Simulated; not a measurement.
# Al2H2 (singlet): one geometry, many settings

Aim: run Al2H2 (singlet) at one geometry under a spread of methods and options, and see what each costs and gives.

The runs use an electronic-structure code, Gaussian basis; the settings change from run to run.

15 further runs of the same task are left out: 1 for a known fault of the program, 4 that didn't finish, 10 set aside as unsound or not needed.

## Step 1: What is computed

The geometry is a PBE0/def2-TZVP stationary point (not a proven minimum).

4 atoms, charge 0, spin multiplicity 1.

Atoms are counted from 1 here; the program's logs count them from 0.

Bond lengths: Al1–Al2 2.635 Å, Al1–H3 1.622 Å, Al2–H4 1.622 Å. Angles: Al2–Al1–H3 120.2°, Al1–Al2–H4 120.2°.

## Step 2: CCSDT/6-31G

Contents of in.yaml:

```yaml
crystal:
  periodic: [false, false, false]
  atoms:
    - {symbol: Al, position_ang: [0.000000, -0.153504, 1.308389]}
    - {symbol: Al, position_ang: [0.000000, 0.153504, -1.308389]}
    - {symbol: H, position_ang: [0.000000, 1.143898, 2.282516]}
    - {symbol: H, position_ang: [0.000000, -1.143898, -2.282516]}
basis:
  gaussian: {orbitals: 6-31G}
magnetization: {spin_polarized: true, initial_magnetization: 0}
hamiltonian: {xc: {name: B3LYP}}
correlation: {method: ccsdt, electrons: outside_noble_gas}
scf: {lower_state_search: full}
```

Run with:

```
> dft run in.yaml --threads 1 --pin off --events-out ev --progress --plain --max-ram 2393MiB
```

Output, shortened:

```text
Functional definition: B3LYP
  name "B3LYP"
  cite "Stephens, Devlin, Chabalowski & Frisch, J. Phys. Chem. 98, 11623 (1994) doi:10.1021/j100096a001"
  cite "Becke, Phys. Rev. A 38, 3098 (1988) doi:10.1103/PhysRevA.38.3098"
  cite "Lee, Yang & Parr, Phys. Rev. B 37, 785 (1988) doi:10.1103/PhysRevB.37.785"
  cite "Vosko, Wilk & Nusair, Can. J. Phys. 58, 1200 (1980) doi:10.1139/p80-159"
[...]
611 factors; integrals over basis functions are off by at most 1.9e-7 eV
[...]
mean field -13223.97735129 eV, -485.9722041260 hartree, gradient 2.5e-7 eV, S^2 0.000000; 4 other end points of the search recorded, 0 dependent functions left out
10 core orbitals not correlated: weight in the atoms' cores, before any rotation towards them, 1.000 or more for the frozen orbitals, at most 0.000 for the correlated occupied ones
reference -13193.41243934 eV, -484.8489643297 hartree; 4, 4 occupied and 16, 16 virtual orbitals, 611 factors
second order -2.03477278 eV of doubles, -0.15147431 eV of singles
cycle   1  -2.62483060 eV  change   -4.4e-1 eV  update   8.9e-2
[...]
cycle  17  -3.00827627 eV  change    6.9e-7 eV  update   4.4e-7
Total energy: -13196.42071561 eV, -484.9595164434 hartree
```

It took 3.5 s on 1 thread of Arm Neoverse V2, shared host.

From the report: ⟨S²⟩ of the determinant 0.000 (pure singlet: 0.00); correlation -3.0083 eV; T1 0.016; largest double amplitude 0.26. The orbitals are Kohn-Sham ones, so correlation energy and T1 don't compare with those on Hartree-Fock orbitals.

## Step 3: BCCD on RHF/6-31G

in.yaml: that of step 2 with these lines changed.

```diff
@@ -9,5 +9,3 @@
   gaussian: {orbitals: 6-31G}
-magnetization: {spin_polarized: true, initial_magnetization: 0}
-hamiltonian: {xc: {name: B3LYP}}
-correlation: {method: ccsdt, electrons: outside_noble_gas}
-scf: {lower_state_search: full}
+magnetization: {spin_polarized: false}
+correlation: {method: bccd, electrons: all}
```

Launched as before.

Output, shortened:

```text
Functional definition: HF
  name "HF"
  cite "Fock, Z. Phys. 61, 126 (1930) doi:10.1007/BF01340294"
  parent pbe
[...]
340 factors; integrals over basis functions are off by at most 1.5e-4 eV
[...]
mean field -13193.70104893 eV, -484.8595705364 hartree, gradient 2.0e-6 eV, S^2 0.000000; 1 other end points of the search recorded, 0 dependent functions left out; unrestricted orbitals would lower it
determinant -13193.70104893 eV, -484.8595705364 hartree, with singles and doubles -13196.57370104 eV, -484.9651385543 hartree
determinant -13190.55635343 eV, -484.7440051082 hartree, with singles and doubles -13193.87898655 eV, -484.8661096233 hartree
reference -13193.70104893 eV, -484.8595705364 hartree; 14, 14 occupied and 16, 16 virtual orbitals, 340 factors
second order -2.02476606 eV of doubles, -0.00000000 eV of singles
cycle   1  -2.86698385 eV  change    5.7e-3 eV  update   7.5e-3
[...]
cycle   8  -2.86124438 eV  change   -1.3e-6 eV  update   8.7e-6
Total energy: -13196.56229331 eV, -484.9647193279 hartree
```

Run time: 0.51 s. Hardware: 1 thread of Arm Neoverse V2, shared host.

From the report: correlation -2.8612 eV; largest double amplitude 0.24.

## Step 4: MP2 on RHF/6-31G

in.yaml: that of step 3 with these lines changed.

```diff
@@ -10,2 +10,3 @@
 magnetization: {spin_polarized: false}
-correlation: {method: bccd, electrons: all}
+correlation: {method: mp2, electrons: valence}
+output: {forces: true}
```

The command is unchanged.

Output, shortened:

```text
Functional definition: HF
  name "HF"
  cite "Fock, Z. Phys. 61, 126 (1930) doi:10.1007/BF01340294"
  parent pbe
[...]
340 factors; integrals over basis functions are off by at most 1.5e-4 eV
[...]
mean field -13193.70104893 eV, -484.8595705364 hartree, gradient 2.0e-6 eV, S^2 0.000000; 0 other end points of the search recorded, 0 dependent functions left out; unrestricted orbitals would lower it
[...]
10 core orbitals not correlated: weight in the atoms' cores, before any rotation towards them, 1.000 or more for the frozen orbitals, at most 0.000 for the correlated occupied ones
reference -13193.70104893 eV, -484.8595705364 hartree; 4, 4 occupied and 16, 16 virtual orbitals, 340 factors
second order -1.83904905 eV of doubles, -0.00000000 eV of singles
[...]
Total energy: -13195.54009798 eV, -484.9271543423 hartree
Atom 0 at     0.000000    -0.153504     1.308389 Å, force     0.000000    -0.230592    -0.035129 eV/Å
Atom 1 at     0.000000     0.153504    -1.308389 Å, force    -0.000000     0.230592     0.035129 eV/Å
Atom 2 at     0.000000     1.143898     2.282516 Å, force    -0.000000     0.268971     0.268233 eV/Å
Atom 3 at     0.000000    -1.143898    -2.282516 Å, force     0.000000    -0.268971    -0.268233 eV/Å
Dipole moment:     0.000000    -0.000000    -0.000000 e Å
```

It took 0.27 s on 1 thread of Arm Neoverse V2, shared host.

## Step 5: CASSCF(2,10)/def2-mTZVP

in.yaml: that of step 4 with these lines changed.

```diff
@@ -8,5 +8,4 @@
 basis:
-  gaussian: {orbitals: 6-31G}
-magnetization: {spin_polarized: false}
-correlation: {method: mp2, electrons: valence}
-output: {forces: true}
+  gaussian: {orbitals: def2-mTZVP, point_charges: [{charge: -0.50, position_ang: [3.549, 0.313, 0.416]}]}
+correlation: {active_space: {window: {electrons: 2, orbitals: 10}, states: [{multiplicity: 1, weights: [0.5, 0.5]}], root: 0}}
+scf: {lower_state_search: off}
```

Launched as before.

Output:

```text
Functional definition: HF
  name "HF"
  cite "Fock, Z. Phys. 61, 126 (1930) doi:10.1007/BF01340294"
  parent pbe
  exchange = exact_x
  correlation = 0
these checks for a lower state are left out or cut short: stability, starts, cluster_reference, orbital_swaps, neighbouring_geometries, increment
800 factors; integrals over basis functions are off by at most 1.9e-7 eV
mean field evaluation 1: about -13194.8723 eV, gradient 9.2e0 eV
mean field evaluation 2: about -13194.8730 eV, gradient 9.1e0 eV
mean field evaluation 4: about -13195.4931 eV, gradient 7.9e-1 eV
mean field evaluation 8: about -13195.5002 eV, gradient 1.3e-4 eV
mean field -13195.50016720 eV, -484.9256869135 hartree, gradient 2.6e-6 eV, S^2 0.000000; 0 other end points of the search recorded, 0 dependent functions left out
reference -13195.50016720 eV, -484.9256869135 hartree; 14, 14 occupied and 36, 36 virtual orbitals, 800 factors
state -13196.28379024 eV, -484.9544845290 hartree
state -13194.37365649 eV, -484.8842884083 hartree
Total energy: -13196.28379024 eV, -484.9544845290 hartree
Checks for a lower state left out: stability, starts, cluster_reference, orbital_swaps, neighbouring_geometries, increment
```

Wall time 2 s (1 thread of Arm Neoverse V2, shared host).

From the report: 100 determinants; active occupations (of the averaged states) 1.35, 0.46, 0.14, 0.04, 0.00, 0.00, 0.00, 0.00, 0.00, 0.00.

## Step 6: CCSD(T) on RHF/def2-SVP

Contents of in.yaml:

```yaml
crystal:
  periodic: [false, false, false]
  atoms:
    - {symbol: Al, position_ang: [0.000000, -0.153504, 1.308389]}
    - {symbol: Al, position_ang: [0.000000, 0.153504, -1.308389]}
    - {symbol: H, position_ang: [0.000000, 1.143898, 2.282516]}
    - {symbol: H, position_ang: [0.000000, -1.143898, -2.282516]}
basis:
  gaussian: {orbitals: def2-SVP}
magnetization: {spin_polarized: false}
correlation: {method: ccsd_t, electrons: valence}
output: {forces: true}
```

Launched as before.

Output, shortened:

```text
Functional definition: HF
  name "HF"
  cite "Fock, Z. Phys. 61, 126 (1930) doi:10.1007/BF01340294"
  parent pbe
[...]
422 factors; integrals over basis functions are off by at most 1.1e-3 eV
[...]
mean field -13190.84032655 eV, -484.7544409278 hartree, gradient 2.5e-6 eV, S^2 0.000000; 1 other end points of the search recorded, 0 dependent functions left out; unrestricted orbitals would lower it
determinant -13190.84032655 eV, -484.7544409278 hartree, with singles and doubles -13194.93098142 eV, -484.9047697217 hartree
determinant -13187.68492000 eV, -484.6384818760 hartree, with singles and doubles -13191.98449002 eV, -484.7964881601 hartree
10 core orbitals not correlated: weight in the atoms' cores, before any rotation towards them, 1.000 or more for the frozen orbitals, at most 0.000 for the correlated occupied ones
reference -13190.84032655 eV, -484.7544409278 hartree; 4, 4 occupied and 32, 32 virtual orbitals, 422 factors
second order -3.07212028 eV of doubles, -0.00000000 eV of singles
cycle   1  -4.09023756 eV  change    4.2e-4 eV  update   1.0e-3
[...]
cycle   8  -4.08996984 eV  change   -2.9e-7 eV  update   1.6e-6
perturbative correction -0.14436308 eV, -0.0053052452 hartree
[...]
Total energy: -13195.07465947 eV, -484.9100497926 hartree
Atom 0 at     0.000000    -0.153504     1.308389 Å, force     0.000000     0.102753     0.071022 eV/Å
Atom 1 at     0.000000     0.153504    -1.308389 Å, force    -0.000000    -0.102753    -0.071022 eV/Å
Atom 2 at     0.000000     1.143898     2.282516 Å, force     0.000000    -0.106604    -0.085657 eV/Å
Atom 3 at     0.000000    -1.143898    -2.282516 Å, force    -0.000000     0.106605     0.085657 eV/Å
Dipole moment:    -0.000000     0.000000    -0.000000 e Å
```

Run time: 0.78 s. Hardware: 1 thread of Arm Neoverse V2, shared host.

From the report: correlation -4.2343 eV; T1 0.026; largest double amplitude 0.22.

## Step 7: CCSDT(Q)/B on UHF/STO-3G

in.yaml: that of step 6 with these lines changed.

```diff
@@ -8,5 +8,5 @@
 basis:
-  gaussian: {orbitals: def2-SVP}
-magnetization: {spin_polarized: false}
-correlation: {method: ccsd_t, electrons: valence}
-output: {forces: true}
+  gaussian: {orbitals: STO-3G}
+magnetization: {spin_polarized: true, initial_magnetization: 0}
+correlation: {method: ccsdt_q_b, electrons: valence}
+accuracy: high
```

The command is unchanged.

Output, shortened:

```text
Functional definition: HF
  name "HF"
  cite "Fock, Z. Phys. 61, 126 (1930) doi:10.1007/BF01340294"
  parent pbe
[...]
331 factors; integrals over basis functions are off by at most 4.4e-9 eV
[...]
mean field -13034.86302436 eV, -479.0223807979 hartree, gradient 1.8e-8 eV, S^2 0.463307; 6 other end points of the search recorded, 0 dependent functions left out
determinant -13034.86302436 eV, -479.0223807979 hartree, with singles and doubles -13037.18271284 eV, -479.1076277769 hartree
determinant -13031.61193279 eV, -478.9029053861 hartree, with singles and doubles -13034.34731168 eV, -479.0034287064 hartree
determinant -13034.72260878 eV, -479.0172206202 hartree, with singles and doubles -13037.22898755 eV, -479.1093283412 hartree
10 core orbitals not correlated: weight in the atoms' cores, before any rotation towards them, 1.000 or more for the frozen orbitals, at most 0.000 for the correlated occupied ones
reference -13034.86302436 eV, -479.0223807979 hartree; 4, 4 occupied and 6, 6 virtual orbitals, 331 factors
second order -1.25229295 eV of doubles, -0.00000000 eV of singles
cycle   1  -1.69023852 eV  change   -4.4e-1 eV  update   8.3e-2
[...]
cycle  33  -2.41117627 eV  change  -2.0e-10 eV  update  2.7e-10
perturbative correction -0.00401809 eV, -0.0001476619 hartree
Total energy: -13037.27821872 eV, -479.1111375535 hartree
```

Run time: 1.6 s. Hardware: 1 thread of Arm Neoverse V2, shared host.

From the report: ⟨S²⟩ of the determinant 0.463 (pure singlet: 0.00); correlation -2.4152 eV; T1 0.097; largest double amplitude 0.28.

## Step 8: CCSD(T)/6-31G

in.yaml: that of step 7 with these lines changed.

```diff
@@ -8,5 +8,6 @@
 basis:
-  gaussian: {orbitals: STO-3G}
+  gaussian: {orbitals: 6-31G, fitting: {mean_field: def2-universal-jkfit}}
 magnetization: {spin_polarized: true, initial_magnetization: 0}
-correlation: {method: ccsdt_q_b, electrons: valence}
-accuracy: high
+hamiltonian: {xc: {name: PBE}}
+correlation: {method: ccsd_t, electrons: valence, diis_vectors: 12}
+output: {forces: true}
```

The command is unchanged.

Output, shortened:

```text
Functional definition: PBE
  name "PBE"
  cite "Perdew, Burke & Ernzerhof, Phys. Rev. Lett. 77, 3865 (1996) doi:10.1103/PhysRevLett.77.3865"
  parent pbe
[...]
292 factors; integrals over basis functions are off by at most 1.0e-1 eV
[...]
mean field -13215.20256449 eV, -485.6497366589 hartree, gradient 4.5e-6 eV, S^2 0.000000; 8 other end points of the search recorded, 0 dependent functions left out
10 core orbitals not correlated: weight in the atoms' cores, before any rotation towards them, 1.000 or more for the frozen orbitals, at most 0.000 for the correlated occupied ones
reference -13193.24865396 eV, -484.8429453280 hartree; 4, 4 occupied and 16, 16 virtual orbitals, 292 factors
second order -2.10795199 eV of doubles, -0.22979313 eV of singles
cycle   1  -2.76054501 eV  change   -4.3e-1 eV  update   8.1e-2
[...]
cycle  17  -3.02084272 eV  change   -8.9e-9 eV  update   3.4e-8
perturbative correction -0.08176916 eV, -0.0030049613 hartree
[...]
Total energy: -13196.35126585 eV, -484.9569642118 hartree
Atom 0 at     0.000000    -0.153504     1.308389 Å, force     0.000000    -0.373646    -0.043236 eV/Å
Atom 1 at     0.000000     0.153504    -1.308389 Å, force    -0.000000     0.373646     0.043236 eV/Å
Atom 2 at     0.000000     1.143898     2.282516 Å, force     0.000000     0.394263     0.353529 eV/Å
Atom 3 at     0.000000    -1.143898    -2.282516 Å, force     0.000000    -0.394263    -0.353528 eV/Å
Dipole moment:    -0.000000    -0.000000     0.000000 e Å
```

Run time: 3.9 s. Hardware: 1 thread of Arm Neoverse V2, shared host.

From the report: ⟨S²⟩ of the determinant 0.000 (pure singlet: 0.00); correlation -3.1026 eV; T1 0.021; largest double amplitude 0.24. The orbitals are Kohn-Sham ones, so correlation energy and T1 don't compare with those on Hartree-Fock orbitals.

## Step 9: NEVPT2(6,5)/6-31G

Contents of in.yaml:

```yaml
crystal:
  periodic: [false, false, false]
  atoms:
    - {symbol: Al, position_ang: [0.000000, -0.153504, 1.308389]}
    - {symbol: Al, position_ang: [0.000000, 0.153504, -1.308389]}
    - {symbol: H, position_ang: [0.000000, 1.143898, 2.282516]}
    - {symbol: H, position_ang: [0.000000, -1.143898, -2.282516]}
basis:
  gaussian: {orbitals: 6-31G}
hamiltonian: {pseudopotentials: {relativity: none}}
correlation: {method: sc_nevpt2, electrons: outside_noble_gas, active_space: {window: {electrons: 6, orbitals: 5}, states: [{multiplicity: 1, weights: [1, 1]}], root: 1}}
scf: {lower_state_search: off}
```

Same command.

Output, shortened:

```text
Functional definition: HF
  name "HF"
  cite "Fock, Z. Phys. 61, 126 (1930) doi:10.1007/BF01340294"
  parent pbe
[...]
611 factors; integrals over basis functions are off by at most 1.9e-7 eV
[...]
mean field -13193.70112033 eV, -484.8595731604 hartree, gradient 2.1e-6 eV, S^2 0.000000; 0 other end points of the search recorded, 0 dependent functions left out
reference -13193.70112033 eV, -484.8595731604 hartree; 14, 14 occupied and 16, 16 virtual orbitals, 611 factors
state -13194.50160617 eV, -484.8889904724 hartree
state -13192.83081817 eV, -484.8275901460 hartree
state -13194.50160617 eV, -484.8889904724 hartree; corrected -13195.78379945 eV, -484.9361102062 hartree
state -13192.83081817 eV, -484.8275901460 hartree; corrected -13194.25372624 eV, -484.8798810531 hartree
Total energy: -13194.25372624 eV, -484.8798810531 hartree
Checks for a lower state left out: stability, starts, cluster_reference, orbital_swaps, neighbouring_geometries, increment
```

Wall time 0.6 s (1 thread of Arm Neoverse V2, shared host).

From the report: 52 determinants; active occupations (of the averaged states) 2.00, 1.98, 1.36, 0.51, 0.15.

## Step 10: CCSD on RHF/6-31G

Contents of in.yaml:

```yaml
crystal:
  periodic: [false, false, false]
  atoms:
    - {symbol: Al, position_ang: [0.000000, -0.153504, 1.308389]}
    - {symbol: Al, position_ang: [0.000000, 0.153504, -1.308389]}
    - {symbol: H, position_ang: [0.000000, 1.143898, 2.282516]}
    - {symbol: H, position_ang: [0.000000, -1.143898, -2.282516]}
basis:
  gaussian: {orbitals: 6-31G}
magnetization: {spin_polarized: false}
correlation: {method: ccsd, electrons: outside_noble_gas}
accuracy: high
```

The command is unchanged.

Output, shortened:

```text
Functional definition: HF
  name "HF"
  cite "Fock, Z. Phys. 61, 126 (1930) doi:10.1007/BF01340294"
  parent pbe
[...]
650 factors; integrals over basis functions are off by at most 3.6e-9 eV
[...]
mean field -13193.70112036 eV, -484.8595731613 hartree, gradient 3.1e-8 eV, S^2 0.000000; 1 other end points of the search recorded, 0 dependent functions left out; unrestricted orbitals would lower it
determinant -13193.70112036 eV, -484.8595731613 hartree, with singles and doubles -13196.40398128 eV, -484.9589014682 hartree
determinant -13190.55644913 eV, -484.7440086251 hartree, with singles and doubles -13193.71416720 eV, -484.8600526239 hartree
10 core orbitals not correlated: weight in the atoms' cores, before any rotation towards them, 1.000 or more for the frozen orbitals, at most 0.000 for the correlated occupied ones
reference -13193.70112036 eV, -484.8595731613 hartree; 4, 4 occupied and 16, 16 virtual orbitals, 650 factors
second order -1.83908184 eV of doubles, -0.00000000 eV of singles
cycle   1  -2.70235078 eV  change    5.1e-4 eV  update   8.1e-4
[...]
cycle  20  -2.70190544 eV  change   1.4e-10 eV  update  5.0e-10
Total energy: -13196.40302580 eV, -484.9588663549 hartree
```

Wall time 0.51 s (1 thread of Arm Neoverse V2, shared host).

From the report: correlation -2.7019 eV; T1 0.030; largest double amplitude 0.24.

## Step 11: All runs side by side

Where basis and cores are those of an earlier FCI/6-31G run (-13196.5086 eV), and the state is the same kind, the miss against it is given.

```csv
level,correlated,functions,energy (eV),from FCI (meV),time
CCSDT/6-31G (on B3LYP orbitals),outside noble gas,30,-13196.4207,87.9,3.5 s
BCCD on RHF/6-31G,all,30,-13196.5623,,0.51 s
MP2 on RHF/6-31G,valence,30,-13195.5401,968.5,0.27 s
"CASSCF(2,10)/def2-mTZVP (lowest root of an average, beside a point charge)",,50,-13196.2838,,2 s
CCSD(T) on RHF/def2-SVP,valence,46,-13195.0747,,0.78 s
CCSDT(Q)/B on UHF/STO-3G,valence,20,-13037.2782,,1.6 s
CCSD(T)/6-31G (on PBE orbitals),valence,30,-13196.3513,157.3,3.9 s
"NEVPT2(6,5)/6-31G (excited root 1 of an average)",outside noble gas,30,-13194.2537,,0.6 s
CCSD on RHF/6-31G,outside noble gas,30,-13196.4030,105.6,0.51 s
```

## Step 12: Outcome

```
quantity                                   value
    runs                                       9
quickest                MP2 on RHF/6-31G, 0.27 s
 slowest  CCSD(T)/6-31G (on PBE orbitals), 3.9 s
```

What this shows: Total energies in different bases, with other cores or another treatment of relativity can't be set against each other. CCSD(T)/6-31G (on PBE orbitals) took 14 times as long as MP2 on RHF/6-31G; the jobs differ in more than the method. Among the correlated runs with a miss given, it spans +88 to +968 meV. Cores frozen from Kohn-Sham orbitals shift the total energy.
